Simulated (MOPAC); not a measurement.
# PM6-DH+ run of C4H5NS (4-methylthiazole)

Aim: a geometry optimisation of C4H5NS (4-methylthiazole). 

Program for the calculation: MOPAC 23.2.5.

1 further run of the same task is left out (set aside as unsound or not needed).

**Experimental background.**

CRC Handbook of Chemistry and Physics quotes, for the gas at 298.15 K: heat of formation 26.7 kcal/mol.

How close the calculation comes is told below.

## 1. The structure to begin with

The species is C4H5NS (11 atoms), meant as a singlet with charge 0. SMILES: `Cc1cscn1`. All atoms were displaced at random from a relaxed shape. The run starts from this shape.

Bond lengths: C1–C2 1.507 Å, C2–C3 1.354 Å, C3–S4 1.685 Å, S4–C5 1.695 Å, C2–N6 1.365 Å, C5–N6 1.293 Å, C1–H7 1.061 Å, C1–H8 1.081 Å, C1–H9 1.109 Å, C3–H10 1.107 Å, C5–H11 1.095 Å. Some angles: C1–C2–C3 126.2°, C1–C2–N6 118.7°, C3–C2–N6 115.1°, C2–C3–S4 109.9°, C3–S4–C5 89.7°, S4–C5–N6 115.2°, C2–N6–C5 110.0°, C2–C1–H7 111.0°, C2–C1–H8 109.8°, C2–C1–H9 110.1°.

## 2. A structure relaxation at PM6-DH+

The input, job.mop:

```
PM6-DH+ EF BONDS DISP CYCLES=300 PRECISE GNORM=0.01 THREADS=1 AUX(PRECISION=6)

Cc1cscn1
C     -0.147824 1    -0.673759 1     1.521520 1
C      0.004202 1    -0.077540 1     0.145503 1
C      1.166222 1     0.089326 1    -0.529575 1
S      0.865117 1     0.811610 1    -2.021545 1
C     -0.792337 1     0.833840 1    -1.665771 1
N     -1.114785 1     0.343402 1    -0.513205 1
H      0.795704 1    -0.946081 1     1.924239 1
H     -0.793582 1    -1.539800 1     1.476236 1
H     -0.638017 1     0.053560 1     2.200669 1
H      2.191563 1    -0.146117 1    -0.185008 1
H     -1.501856 1     1.238420 1    -2.395022 1
```

Run with:

```console
$ mopac job.mop
```

job.out:

```text
MOPAC v23.2.5
PM6-DH+ CALCULATION RESULTS
[...]
 *  GNORM      - EXIT WHEN GRADIENT NORM DROPS BELOW 0.010
[...]
           Empirical Formula: C4 H5 N S  =    11 atoms
      MOLECULAR POINT GROUP   :   Cs
[...]
 CYCLE:     1 TIME:   0.008 TIME LEFT:  2.00D  GRAD.:   147.545 HEAT:  35.25974
[...]
 CYCLE:    29 TIME:   0.008 TIME LEFT:  2.00D  GRAD.:     0.009 HEAT:  28.90813
[...]
     SCF FIELD WAS ACHIEVED
[...]
                              SUM =         28.90813 KCAL/MOL = FINAL HEAT OF FORMATION
          TOTAL ENERGY            =       -911.17023 EV
          ELECTRONIC ENERGY       =      -3501.04884 EV
          CORE-CORE REPULSION     =       2589.87861 EV
          COSMO AREA              =        129.65 SQUARE ANGSTROMS
          COSMO VOLUME            =        119.68 CUBIC ANGSTROMS
          GRADIENT NORM           =          0.00931          =       0.00281 PER ATOM
          IONIZATION POTENTIAL    =          9.296646 EV
          HOMO LUMO ENERGIES (EV) =         -9.297 -0.448
          NO. OF FILLED LEVELS    =         16
          MOLECULAR WEIGHT        =         99.1502         POINT GROUP:  Cs
[...]
                             CARTESIAN COORDINATES
   1    C       -0.151849820    -0.674128224     1.524864583
   2    C        0.028084889    -0.087989634     0.176354882
   3    C        1.202238737     0.088097029    -0.504923715
   4    S        0.890316090     0.815636466    -2.046933061
   5    C       -0.848251208     0.849731577    -1.694479591
   6    N       -1.134534722     0.352813597    -0.518174293
   7    H        0.798850668    -0.975233022     1.982557844
   8    H       -0.805696568    -1.561566905     1.486020687
   9    H       -0.643919891     0.041646751     2.204684431
  10    H        2.198295009    -0.163993521    -0.189569306
  11    H       -1.562074500     1.248065737    -2.404910975
           Empirical Formula: C4 H5 N S  =    11 atoms
[...]
              NET ATOMIC CHARGES AND DIPOLE CONTRIBUTIONS
  ATOM NO.   TYPE          CHARGE      No. of ELECS.   s-Pop       p-Pop       d-Pop
    1          C          -0.480514        4.4805     1.07893     3.40158
    2          C           0.216194        3.7838     1.08938     2.69443
    3          C          -0.390984        4.3910     1.13544     3.25555
    4          S           0.072632        5.9274     1.91736     3.87326     0.13675
    5          C          -0.034963        4.0350     1.15720     2.87776
    6          N          -0.305363        5.3054     1.71199     3.59337
    7          H           0.166277        0.8337     0.83372
    8          H           0.182428        0.8176     0.81757
    9          H           0.182570        0.8174     0.81743
   10          H           0.200381        0.7996     0.79962
   11          H           0.191342        0.8087     0.80866
 DIPOLE           X         Y         Z       TOTAL
 POINT-CHG.     0.286    -0.198     0.369     0.507
 HYBRID         0.890    -0.006    -0.208     0.914
 SUM            1.176    -0.204     0.161     1.205
[...]
 * JOB ENDED NORMALLY *
[...]
```

Wall time 0.2 s (1 thread of Arm Neoverse N1, shared host).

The path in brief:

| step | energy from the first frame kept (eV) | largest force (eV/Å) |
| --- | --- | --- |
| 0 | 0.0000 | 3.2173 |
| 2 | -0.1850 | 1.6304 |
| 4 | -0.2664 | 0.4597 |
| 6 | -0.2719 | 0.2715 |
| 8 | -0.2734 | 0.2694 |
| 10 | -0.2747 | 0.0605 |
| 12 | -0.2750 | 0.0467 |
| 14 | -0.2752 | 0.0225 |
| 16 | -0.2753 | 0.0166 |
| 18 | -0.2754 | 0.0061 |
| 20 | -0.2754 | 0.0033 |
| 22 | -0.2754 | 0.0029 |
| 24 | -0.2754 | 0.0018 |
| 26 | -0.2754 | 0.0009 |
| 28 | -0.2754 | 0.0002 |

After the run. Bond lengths: C1–C2 1.481 Å, C2–C3 1.369 Å, C3–S4 1.733 Å, S4–C5 1.774 Å, C2–N6 1.424 Å, C5–N6 1.309 Å, C1–H7 1.097 Å, C1–H8 1.103 Å, C1–H9 1.103 Å, C3–H10 1.075 Å, C5–H11 1.083 Å. Some angles: C1–C2–C3 127.5°, C1–C2–N6 117.9°, C3–C2–N6 114.7°, C2–C3–S4 110.0°, C3–S4–C5 90.4°, S4–C5–N6 112.7°, C2–N6–C5 112.2°, C2–C1–H7 112.5°, C2–C1–H8 111.0°, C2–C1–H9 111.0°.

## 3. What came out

At PM6-DH+:

| quantity | value |
| --- | --- |
| total energy at the end | -33.48489 Eh |
| dipole moment | 1.20 D |
| HOMO energy | -9.30 eV |
| LUMO energy | -0.45 eV |
| HOMO–LUMO gap | 8.85 eV |
| dispersion energy | -2.90 kJ/mol |
| heat of formation | 28.9 kcal/mol |

**Reading.** At the final geometry: Bond lengths: C1–C2 1.481 Å, C2–C3 1.369 Å, C3–S4 1.733 Å, S4–C5 1.774 Å, C2–N6 1.424 Å, C5–N6 1.309 Å, C1–H7 1.097 Å, C1–H8 1.103 Å, C1–H9 1.103 Å, C3–H10 1.075 Å, C5–H11 1.083 Å. Some angles: C1–C2–C3 127.5°, C1–C2–N6 117.9°, C3–C2–N6 114.7°, C2–C3–S4 110.0°, C3–S4–C5 90.4°, S4–C5–N6 112.7°, C2–N6–C5 112.2°, C2–C1–H7 112.5°, C2–C1–H8 111.0°, C2–C1–H9 111.0°. The optimisation took 28 steps and changed the energy by -0.275 eV. The measured heat of formation at 298 K is 26.7 kcal/mol (CRC Handbook of Chemistry and Physics); the method is off by +2.2 kcal/mol.
